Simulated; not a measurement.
YPt$_{3}$ (Cu3Au type, Pm-3m), DFT-PBE with PAW potentials, all energies at zero smearing, with the estimated change up to a 700 eV cutoff added, with one set of potentials and settings (totals compare only within such a set). Cell of 4 atoms (3 Pt, 1 Y): -41421.673 eV.

```json
[
 {"element": "Pt", "reference phase": "Fm-3m, 1 atoms in the cell", "E (eV/atom)": "-12523.0127"},
 {"element": "Y", "reference phase": "P6_3/mmc, 2 atoms in the cell", "E (eV/atom)": "-3848.6668"}
]
```

Formation energy per atom, worked out: (-41421.673 − 3×(-12523.0127) − 1×(-3848.6668))/4 = -0.992 eV/atom (-96 kJ per mol of atoms), at 0 K, without zero-point energy or fitted corrections.

Measured, for comparison: ΔH_f (eV/atom) -0.90 [room temperature; 298 K; as given in Amanda Wang, Ryan Kingsbury, Matthew McDermott et al., Scientific Reports (2021), doi:10.1038/s41598-021-94550-5] against -0.99. The calculation is for a static lattice.

The workflow started from an entry of the Crystallography Open Database (COD). Whether it is the stable phase at ambient conditions was not checked. The PBE relaxation kept the symmetry of its start; whether a distortion lowers the energy is not shown. The run is not spin-polarised. The references are the lowest solids computed at this level, not always the standard phases. Spin–orbit coupling is left out wherever it is not named.

Potentials: the later of the program's two PAW sets.
